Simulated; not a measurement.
## Computed properties of MgSe

MgSe:
```
CELL_PARAMETERS angstrom
      0.00000     2.69581     2.69581
      2.69581     0.00000     2.69581
      2.69581     2.69581     0.00000
ATOMIC_POSITIONS crystal
  Se 0.00000 0.00000 0.00000
  Mg 0.50000 0.50000 0.50000
```

Space group Fm-3m (No. 225), rock salt; conventional cell a = 5.392 Å, b = 5.392 Å, c = 5.392 Å, α = 90.00°, β = 90.00°, γ = 90.00°.

Method: plane-wave PAW LDA. Structure relaxed to zero pressure with the same functional. Other levels are named where they apply.

### Cell and energy

```json
{
 "volume_per_atom": "19.59 Å³",
 "density": "4.38 g/cm³",
 "Formation energy from the elements (no fitted shifts)": "-1.29 eV/atom"
}
```

### Electronic structure

```json
{
  "band_gap": "1.72 eV (indirect)",
  "valence_band_maximum": "at Γ",
  "conduction_band_minimum": "at X (3 equivalent valleys)",
  "smallest_direct_gap_on_the_standard_path": "2.60 eV",
  "electron_effective_mass": "0.23, 0.23, 0.49 mₑ (principal values)",
  "Hole effective mass, band 1 of 3 at the edge": "0.75 along [100], 15 along [110], 2.1 along [111] (mₑ)",
  "Hole effective mass, band 2 of 3 at the edge": "0.75 along [100], 0.75 along [110], 2.1 along [111] (mₑ)",
  "Hole effective mass, band 3 of 3 at the edge": "0.16 along [100], 0.13 along [110], 0.13 along [111] (mₑ)"
}
```

### Mechanics

```json
{
  "Bulk modulus (Birch–Murnaghan fit)": "69.1 GPa",
  "Pressure derivative B′": "4.1",
  "Elastic constants (relaxed ions, GPa)": "C11 = 135, C12 = 35.9, C44 = 45.7",
  "mechanical_stability": "stable (all eigenvalues of C positive)",
  "hill_bulk_and_shear_moduli": "69.1 and 47.3 GPa",
  "Young's modulus": "116 GPa",
  "Poisson's ratio": "0.22",
  "debye_temperature_from_the_elastic_constants": "402 K"
}
```

### Dielectric response

```json
{
  "Electronic dielectric constant ε∞ (DFPT)": "6.71",
  "Static dielectric constant ε0 (ions relaxed, cell fixed)": "16.9",
  "Born charges (a third of the trace)": "Se -2.41, Mg +2.41 e"
}
```

### Phonons

```json
{
  "Highest zone-centre frequency (without LO–TO term)": "196 cm⁻¹",
  "zone_centre_stability": "no imaginary mode at Γ",
  "dynamical_stability_on_the_path": "stable (no imaginary branch)",
  "zero_point_energy": "31.5 meV/atom",
  "Vibrational entropy at 300 K": "32.8 J/(K·mol of atoms)"
}
```

Measured values beside these (the calculation is for a static lattice, so differences also hold thermal and zero-point effects unless the basis says static lattice):

| quantity | measured | LDA | basis and source |
|---|---|---|---|
| a (Å) | 5.460 | 5.392 | room temperature; as given in M J Lucero, T M Henderson, G E Scuseria, Journal of Physics Condensed Matter (2012), arXiv:1111.4515 |
| ΔH_f (eV/atom) | -1.52 | -1.29 | room temperature; 298 K; as given in Yubo Zhang, Daniil A. Kitchaev, Julia Yang et al., npj Computational Materials (2018), doi:10.1038/s41524-018-0065-z |

Symmetry was held in the LDA relaxation. The references are the lowest solids computed at this level, not always the standard phases. Scalar-relativistic: spin–orbit coupling is off unless named, which matters more the heavier the elements.

Potentials: the later of the program's two PAW sets.
